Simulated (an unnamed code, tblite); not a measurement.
# The cluster Ge3+: a ladder of methods and basis sets

Aim: run the doublet of the cluster Ge3+ at one geometry on many levels, and compare frontier levels, spin and run time.

Computed with the unnamed code, Gaussian basis. Level: as each input shows.

Levels to be run: GFN1-xTB, GFN2-xTB, PBE-D4/def2-TZVP, r2SCAN-D4/def2-TZVP, LC-ωPBE/def2-TZVP, LDA/def2-TZVP, r2SCAN0-D4/def2-TZVP, B2PLYP/def2-TZVP, HSE06-D4/def2-TZVP, PBE-D4/def2-SVP, PBE0-D4/def2-SVP, CCSD(T)/def2-TZVPP, MP2/def2-TZVP, RPA/def2-TZVP.

1 further run of the same task is left out (set aside as unsound or not needed). Runs told in other sessions of the task aren't counted.

### 1 The relaxed structure

The doublet was relaxed beforehand with PBE0-D4/def2-TZVP. At that level it is the lowest of the isomers that a small search found.

3 atoms, charge 1, spin multiplicity 2.

Bond lengths: Ge1–Ge2 2.401 Å, Ge1–Ge3 2.402 Å, Ge2–Ge3 2.644 Å. Angles: Ge2–Ge1–Ge3 66.8°, Ge1–Ge2–Ge3 56.6°, Ge1–Ge3–Ge2 56.6°.

The ion is computed in the gas phase, without counter-ions or solvent.

PBE0-D4/def2-TZVP was run before; its log isn't repeated, and its numbers join the tables.

### 2 GFN1-xTB

Tight binding, by tblite at 300 K electronic temperature and without a spin-polarisation term:

```python
tblite.interface.Calculator('GFN1-xTB', numbers, positions, charge=1, uhf=1).singlepoint()
```

Energy -122.1964 eV.

### 3 GFN2-xTB

Tight binding, by tblite at 300 K electronic temperature and without a spin-polarisation term:

```python
tblite.interface.Calculator('GFN2-xTB', numbers, positions, charge=1, uhf=1).singlepoint()
```

Energy -144.8168 eV.

### 4 PBE-D4/def2-TZVP

start.molden holds the orbitals of an earlier run on this state, given as this run's starting guess.

The input, in.yaml:

```yaml
crystal:
  periodic: [false, false, false]
  atoms:
    - {symbol: Ge, position_ang: [1.317001, -0.031576, 0.226730]}
    - {symbol: Ge, position_ang: [-0.861847, 0.427544, 1.126105]}
    - {symbol: Ge, position_ang: [-0.455154, -0.395968, -1.352824]}
basis:
  gaussian: {orbitals: def2-TZVP, initial_orbitals: start.molden}
total_charge: 1
magnetization: {spin_polarized: true, initial_magnetization: 1}
hamiltonian: {xc: pbe, dispersion: d4}
scf: {omitted_lower_state_checks: [starts]}
output: {forces: true, orbitals: {seedname: orbitals}}
```

Run with:

```
$ dft run in.yaml --threads 4 --pin off --events-out ev --progress --plain --max-ram 3916MiB
```

Log:

```text
Functional definition: PBE
  name "PBE"
  cite "Perdew, Burke & Ernzerhof, Phys. Rev. Lett. 77, 3865 (1996) doi:10.1103/PhysRevLett.77.3865"
  parent pbe
  parameter kappa = 0.804
  parameter beta = 0.06672455060314922
  exchange = pbe_x(kappa = kappa, mu = beta*pi^2/3)
  correlation = pbe_c(beta = beta)
these checks for a lower state are left out or cut short: starts
1074 factors; their error is unknown
mean field evaluation 1: about -169520.6326 eV, gradient 9.5e0 eV
mean field evaluation 2: about -169520.7728 eV, gradient 2.3e-1 eV
mean field evaluation 4: about -169520.7456 eV, gradient 5.9e-2 eV
mean field evaluation 8: about -169520.7459 eV, gradient 2.6e-5 eV
mean field -169520.74591999 eV, -6229.7725072709 hartree, gradient 2.6e-5 eV, S^2 1.082035; 0 other end points of the search recorded, 0 dependent functions left out
the calculation of the forces begins
reference -169520.74594848 eV, -6229.7725083181 hartree; 48, 47 occupied and 96, 97 virtual orbitals, 1074 factors
Total energy: -169520.87645659 eV, -6229.7773044028 hartree
Atom 0 at     1.317001    -0.031576     0.226730 Å, force     0.060213    -0.001563     0.009993 eV/Å
Atom 1 at    -0.861847     0.427544     1.126105 Å, force    -0.087303     0.116020     0.341823 eV/Å
Atom 2 at    -0.455154    -0.395968    -1.352824 Å, force     0.027090    -0.114457    -0.351816 eV/Å
Dipole moment:    -0.047844     0.001124    -0.008310 e Å
Checks for a lower state left out: starts
```

Wall time 2.7 s (4 threads of Arm Neoverse V1, shared host).

HOMO -11.08 eV, LUMO -10.31 eV (over both spins); ⟨S²⟩ 1.082 (pure: 0.75). Doubts: spin contamination.

### 5 r2SCAN-D4/def2-TZVP

Edit in.yaml of step 4 so:

```diff
@@ -10,4 +10,4 @@
 magnetization: {spin_polarized: true, initial_magnetization: 1}
-hamiltonian: {xc: pbe, dispersion: d4}
+hamiltonian: {xc: r2scan, dispersion: d4}
 scf: {omitted_lower_state_checks: [starts]}
-output: {forces: true, orbitals: {seedname: orbitals}}
+output: {orbitals: {seedname: orbitals}}
```

Launched as before.

Log:

```text
Functional definition: r2SCAN
  name "r2SCAN"
  cite "Furness, Kaplan, Ning, Perdew & Sun, J. Phys. Chem. Lett. 11, 8208 (2020) doi:10.1021/acs.jpclett.0c02405"
  cite "Furness, Kaplan, Ning, Perdew & Sun, J. Phys. Chem. Lett. 11, 9248 (2020) doi:10.1021/acs.jpclett.0c03077"
  parent r2scan
  parameter k0 = 0.174
  parameter k1 = 0.065
  parameter a1 = 4.9479
  exchange = r2scan_x(k0 = k0, k1 = k1, a1 = a1)
  correlation = r2scan_c
these checks for a lower state are left out or cut short: starts
1074 factors; their error is unknown
mean field evaluation 1: about -169545.1187 eV, gradient 6.7e0 eV
mean field evaluation 2: about -169545.1860 eV, gradient 1.2e-1 eV
mean field evaluation 4: about -169545.1640 eV, gradient 5.1e-3 eV
mean field evaluation 8: about -169545.1640 eV, gradient 3.1e-5 eV
mean field -169545.16403019 eV, -6230.6698562696 hartree, gradient 2.1e-5 eV, S^2 1.397380; 0 other end points of the search recorded, 0 dependent functions left out
reference -169545.16404092 eV, -6230.6698566639 hartree; 48, 47 occupied and 96, 97 virtual orbitals, 1074 factors
Total energy: -169545.18608001 eV, -6230.6706665858 hartree
Checks for a lower state left out: starts
```

Wall time 7 s (4 threads of Arm Neoverse V1, shared host).

Report: HOMO -11.37 eV, LUMO -10.04 eV (over both spins); ⟨S²⟩ 1.397 (pure: 0.75). Doubts: spin contamination.

### 6 LC-ωPBE/def2-TZVP

Edit in.yaml of step 5 so:

```diff
@@ -10,3 +10,3 @@
 magnetization: {spin_polarized: true, initial_magnetization: 1}
-hamiltonian: {xc: r2scan, dispersion: d4}
+hamiltonian: {xc: {name: LC-wPBE}}
 scf: {omitted_lower_state_checks: [starts]}
```

Launched as before.

Log (excerpt; [...] marks lines left out):

```text
Functional definition: LC-wPBE
  name "LC-wPBE"
  cite "Vydrov & Scuseria, J. Chem. Phys. 125, 234109 (2006) doi:10.1063/1.2409292"
  cite "Heyd & Scuseria, J. Chem. Phys. 120, 7274 (2004) doi:10.1063/1.1668634"
  cite "Ernzerhof & Perdew, J. Chem. Phys. 109, 3313 (1998) doi:10.1063/1.476928"
  cite "Perdew, Burke & Ernzerhof, Phys. Rev. Lett. 77, 3865 (1996) doi:10.1103/PhysRevLett.77.3865"
  parent pbe
[...]
1074 factors; their error is unknown
257 factors; integrals over basis functions are off by at most 5.6e-5 eV
[...]
mean field -169522.07710838 eV, -6229.8214275422 hartree, gradient 1.3e-5 eV, S^2 1.520994; 0 other end points of the search recorded, 0 dependent functions left out
reference -169522.07710839 eV, -6229.8214275424 hartree; 48, 47 occupied and 96, 97 virtual orbitals, 1074 factors
Total energy: -169522.07710839 eV, -6229.8214275424 hartree
Checks for a lower state left out: starts
```

It took 8.5 s on 4 threads of Arm Neoverse V1, shared host.

Report: HOMO -13.95 eV, LUMO -7.25 eV (over both spins); ⟨S²⟩ 1.521 (pure: 0.75). Doubts: spin contamination.

### 7 LDA/def2-TZVP

Edit in.yaml of step 6 so:

```diff
@@ -10,3 +10,3 @@
 magnetization: {spin_polarized: true, initial_magnetization: 1}
-hamiltonian: {xc: {name: LC-wPBE}}
+hamiltonian: {xc: lda}
 scf: {omitted_lower_state_checks: [starts]}
```

The command is unchanged.

Log:

```text
Functional definition: SPW92
  name "SPW92"
  cite "Dirac, Proc. Camb. Phil. Soc. 26, 376 (1930) doi:10.1017/S0305004100016108"
  cite "Slater, Phys. Rev. 81, 385 (1951) doi:10.1103/PhysRev.81.385"
  cite "Perdew & Wang, Phys. Rev. B 45, 13244 (1992) doi:10.1103/PhysRevB.45.13244"
  exchange = slater_x
  correlation = pw_c
these checks for a lower state are left out or cut short: starts
1074 factors; their error is unknown
mean field evaluation 1: about -169288.2481 eV, gradient 2.5e1 eV
mean field evaluation 2: about -169288.5792 eV, gradient 6.5e-1 eV
mean field evaluation 4: about -169288.6326 eV, gradient 4.5e-2 eV
mean field evaluation 8: about -169288.5975 eV, gradient 4.1e-5 eV
mean field evaluation 16: about -169288.5975 eV, gradient 1.8e-5 eV
mean field -169288.59751928 eV, -6221.2412109009 hartree, gradient 1.8e-5 eV, S^2 0.844888; 0 other end points of the search recorded, 0 dependent functions left out
reference -169288.59754533 eV, -6221.2412118580 hartree; 48, 47 occupied and 96, 97 virtual orbitals, 1074 factors
Total energy: -169288.59754533 eV, -6221.2412118580 hartree
Checks for a lower state left out: starts
```

It took 1.5 s on 4 threads of Arm Neoverse V1, shared host.

From the report: HOMO -11.22 eV, LUMO -10.68 eV (over both spins); ⟨S²⟩ 0.845 (pure: 0.75).

### 8 r2SCAN0-D4/def2-TZVP

Edit in.yaml of step 7 so:

```diff
@@ -10,3 +10,3 @@
 magnetization: {spin_polarized: true, initial_magnetization: 1}
-hamiltonian: {xc: lda}
+hamiltonian: {xc: {name: r2SCAN0}, dispersion: d4}
 scf: {omitted_lower_state_checks: [starts]}
```

Launched as before.

Log (excerpt; [...] marks lines left out):

```text
Functional definition: r2SCAN0
  name "r2SCAN0"
  cite "Bursch, Neugebauer, Ehlert & Grimme, J. Chem. Phys. 156, 134105 (2022) doi:10.1063/5.0086040"
  cite "Furness, Kaplan, Ning, Perdew & Sun, J. Phys. Chem. Lett. 11, 8208 (2020) doi:10.1021/acs.jpclett.0c02405"
  cite "Furness, Kaplan, Ning, Perdew & Sun, J. Phys. Chem. Lett. 11, 9248 (2020) doi:10.1021/acs.jpclett.0c03077"
  parent r2scan
[...]
977 factors; integrals over basis functions are off by at most 1.1e-3 eV
[...]
mean field -169543.48871971 eV, -6230.6082897451 hartree, gradient 3.5e-6 eV, S^2 1.485766; 0 other end points of the search recorded, 0 dependent functions left out
reference -169543.48872813 eV, -6230.6082900544 hartree; 48, 47 occupied and 96, 97 virtual orbitals, 977 factors
Total energy: -169543.51895334 eV, -6230.6094008106 hartree
Checks for a lower state left out: starts
```

Wall time 9 s (4 threads of Arm Neoverse V1, shared host).

From the report: HOMO -12.04 eV, LUMO -9.25 eV (over both spins); ⟨S²⟩ 1.486 (pure: 0.75). Doubts: spin contamination.

### 9 B2PLYP/def2-TZVP

Edit in.yaml of step 8 so:

```diff
@@ -10,4 +10,3 @@
 magnetization: {spin_polarized: true, initial_magnetization: 1}
-hamiltonian: {xc: {name: r2SCAN0}, dispersion: d4}
+hamiltonian: {xc: {name: B2PLYP}}
 scf: {omitted_lower_state_checks: [starts]}
-output: {orbitals: {seedname: orbitals}}
```

The command is unchanged.

Log (excerpt; [...] marks lines left out):

```text
Functional definition: B2PLYP
  name "B2PLYP"
  cite "Grimme, J. Chem. Phys. 124, 034108 (2006) doi:10.1063/1.2148954"
  cite "Becke, Phys. Rev. A 38, 3098 (1988) doi:10.1103/PhysRevA.38.3098"
  cite "Lee, Yang & Parr, Phys. Rev. B 37, 785 (1988) doi:10.1103/PhysRevB.37.785"
[...]
977 factors; integrals over basis functions are off by at most 1.1e-3 eV
[...]
mean field -169510.14243678 eV, -6229.3828364505 hartree, gradient 2.1e-6 eV, S^2 1.450563; 0 other end points of the search recorded, 0 dependent functions left out
27 core orbitals not correlated: weight in the atoms' cores, before any rotation towards them, 1.000 or more for the frozen orbitals, at most 0.000 for the correlated occupied ones
reference -169510.14255735 eV, -6229.3828408814 hartree; 21, 20 occupied and 96, 97 virtual orbitals, 977 factors
second order -21.64555101 eV of doubles, -0.00000000 eV of singles
Total energy: -169515.98685613 eV, -6229.5976148999 hartree
Checks for a lower state left out: starts
```

Run time: 6.5 s. Hardware: 4 threads of Arm Neoverse V1, shared host.

⟨S²⟩ 1.451 (pure: 0.75). Doubts: spin contamination.

[end of part 1 of 2]
